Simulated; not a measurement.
InAs:
```cif
data_AsIn
_chemical_formula_sum 'In1 As1'
_space_group_name_H-M_alt 'P 1'
_space_group_IT_number 1
_cell_length_a 4.30434
_cell_length_b 4.30434
_cell_length_c 4.30434
_cell_angle_alpha 60.000
_cell_angle_beta 60.000
_cell_angle_gamma 60.000
loop_
_space_group_symop_operation_xyz
  'x, y, z'
loop_
_atom_site_label
_atom_site_type_symbol
_atom_site_fract_x
_atom_site_fract_y
_atom_site_fract_z
_atom_site_occupancy
In1 In 0.25000 0.25000 0.25000 1
As1 As 0.00000 0.00000 0.00000 1
```

Relaxed with PBEsol. PBEsol in a plane-wave PAW code gives no gap.

Q: What gap does HSE06 give on the same cell (PAW)?

A: 0.42 eV. The hybrid was solved on a coarser mesh and at special points; the gap given is the minimum over both. On such a mesh it can open a false gap in a semimetal.

```
k  v1 PBEsol  c1 PBEsol  v1 HSE06  c1 HSE06
-  ---------  ---------  --------  --------
Γ       0.00       0.00      0.00      0.42
X      -2.27       1.48         …         …
L      -0.97       0.84         …         …
W      -2.82       4.10         …         …
K      -1.91       2.03         …         …
```

Q: Top valence (v1) and lowest conduction level (c1) in eV from each method's valence maximum (which need not be a listed point): supply the withheld HSE06 values.

A: 
- W, v1 HSE06: -3.01
- W, c1 HSE06: 4.97
- K, v1 HSE06: -2.06
- K, c1 HSE06: 2.75
- X, v1 HSE06: -2.46
- X, c1 HSE06: 2.14
- L, v1 HSE06: -1.04
- L, c1 HSE06: 1.59

Cost on shared cores: the PBEsol run (SCF on a 12×12×12 mesh, then bands and DOS) roughly 19 core-seconds, the HSE06 run (SCF on 6×6×6, then a few points) about 60 core-seconds (a rough figure); the tasks are unlike.

Space group F-43m (zinc blende). Symmetry was held in the PBEsol relaxation. The measured gap is 0.44 eV (E0, Γ; static lattice; as given in arXiv:2302.06325), which this level misses. Spin–orbit coupling is left out wherever it is not named.

Potentials: the earlier of the program's two PAW sets. The files were generated under PBE; for other functionals the program regenerates the frozen cores, and for LDA and PBEsol the local potential too.
